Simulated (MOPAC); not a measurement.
A run for MOPAC: PM6 on H2S (SMILES S), a point of a bond scan (R = 2.685 Å).

```
PM6 1SCF PRECISE CHARGE=0 THREADS=1
H2S

S     -0.00036763 1     0.10310938 1     0.00000000 1
H     -1.93424905 1    -1.75977822 1     0.00000000 1
H      0.97319039 1    -0.82141573 1     0.00000000 1
```

Program output:

```
*******************************************************************************
 **                                                                           **
 **                              MOPAC v23.2.5                                **
 **                                                                           **
 *******************************************************************************
 ** MOPAC's Digital Object Identifier: https://doi.org/10.5281/zenodo.6511958 **
 **                                                                           **
 ** Please cite the open-source release paper for use of this MOPAC version:  **
 ** J. E. Moussa and J. J. P. Stewart (2026)                                  **
 ** MOPAC: An open-source semiempirical molecular orbital program             **
 ** J. Open Source Softw., 11(119), 8025, https://doi.org/10.21105/joss.08025 **
 *******************************************************************************

                              PM6 CALCULATION RESULTS

 *******************************************************************************
 *  PM6        - The PM6 Hamiltonian to be used
 *
 *
 *
 *                 CHARGE ON SYSTEM = 0
 *
 *
 *
 *  PRECISE    - TIGHTER CRITERIA TO BE USED
 *  1SCF       - DO 1 SCF AND THEN STOP
 *  THREADS=1  - MULTI-THREADING NOT USED
 *  T=         - A TIME OF 172800.0 SECONDS REQUESTED
 *  DUMP=N     - RESTART FILE WRITTEN EVERY 7200.0 SECONDS REQUESTED
 *******************************************************************************
PM6 1SCF PRECISE CHARGE=0 THREADS=1
 H2S

   ATOM   CHEMICAL          X               Y               Z
  NUMBER   SYMBOL      (ANGSTROMS)     (ANGSTROMS)     (ANGSTROMS)

     1       S         -0.00036763  *   0.10310938  *   0.00000000  *
     2       H         -1.93424905  *  -1.75977822  *   0.00000000  *
     3       H          0.97319039  *  -0.82141573  *   0.00000000  *



          CARTESIAN COORDINATES

    NO.       ATOM           X           Y           Z

     1         S         -0.0004      0.1031      0.0000
     2         H         -1.9342     -1.7598      0.0000
     3         H          0.9732     -0.8214      0.0000

 General Reference for PM6:
 "Optimization of Parameters for Semiempirical Methods V: Modification of NDDO Approximations
 and Application to 70 Elements", J. J. P. Stewart, J. Mol. Mod., 13, 1173-1213 (2007)
 URL: https://link.springer.com/article/10.1007/s00894-007-0233-4

           Empirical Formula: H2 S  =     3 atoms



      MOLECULAR POINT GROUP   :   Cs


      RHF CALCULATION, NO. OF DOUBLY OCCUPIED LEVELS = 4


 -------------------------------------------------------------------------------
 PM6 1SCF PRECISE CHARGE=0 THREADS=1
 H2S



     1SCF WAS SPECIFIED, SO BFGS WAS NOT USED
     SCF FIELD WAS ACHIEVED


                              PM6 CALCULATION
                                                       MOPAC v23.2.5 Linux




          FINAL HEAT OF FORMATION =        116.79280 KCAL/MOL =     488.66109 KJ/MOL


          COSMO AREA              =         71.46 SQUARE ANGSTROMS
          COSMO VOLUME            =         51.46 CUBIC ANGSTROMS

          IONIZATION POTENTIAL    =          8.824098 EV
          HOMO LUMO ENERGIES (EV) =         -8.824 -2.613
          NO. OF FILLED LEVELS    =          4
          MOLECULAR WEIGHT        =         34.0758         POINT GROUP:  Cs

          MOLECULAR DIMENSIONS (Angstroms)

            Atom       Atom       Distance
            H     3    H     2     3.05512
            H     2    S     1     1.17886
            S     1    H     2     0.00000


          SCF CALCULATIONS        =          1





   ATOM   CHEMICAL          X               Y               Z
  NUMBER   SYMBOL      (ANGSTROMS)     (ANGSTROMS)     (ANGSTROMS)

     1       S         -0.00036763  *   0.10310938  *   0.00000000  *
     2       H         -1.93424905  *  -1.75977822  *   0.00000000  *
     3       H          0.97319039  *  -0.82141573  *   0.00000000  *

                             CARTESIAN COORDINATES

   1    S       -0.000367630     0.103109380     0.000000000
   2    H       -1.934249050    -1.759778220     0.000000000
   3    H        0.973190390    -0.821415730     0.000000000


           Empirical Formula: H2 S  =     3 atoms



      MOLECULAR POINT GROUP   :   Cs


                  EIGENVALUES
 -28.09472 -12.40758  -9.07994  -8.82410  -2.61315   1.15602   2.44620   2.51533
   2.53492   2.56381   4.05612


              NET ATOMIC CHARGES AND DIPOLE CONTRIBUTIONS

  ATOM NO.   TYPE          CHARGE      No. of ELECS.   s-Pop       p-Pop       d-Pop
    1          S          -0.553458        6.5535     1.96098     4.49245     0.10003
    2          H           0.355451        0.6445     0.64455
    3          H           0.198008        0.8020     0.80199
 DIPOLE           X         Y         Z       TOTAL
 POINT-CHG.    -2.376    -4.060     0.000     4.704
 HYBRID         0.074     0.593     0.000     0.597
 SUM           -2.301    -3.467     0.000     4.161


          ATOMIC ORBITAL ELECTRON POPULATIONS

     Atom    s        px        py        pz      x^2-y^2     xz        z^2       yz        xy
    1  S   1.96098   1.20947   1.28922   1.99376   0.00076   0.00007   0.02204   0.00617   0.07099
    2  H   0.64455
    3  H   0.80199

 **********************
 *                    *
 * JOB ENDED NORMALLY *
 *                    *
 **********************




 == MOPAC DONE ==
```

The run finished.

Cost: around 0.020 core-seconds (rough).
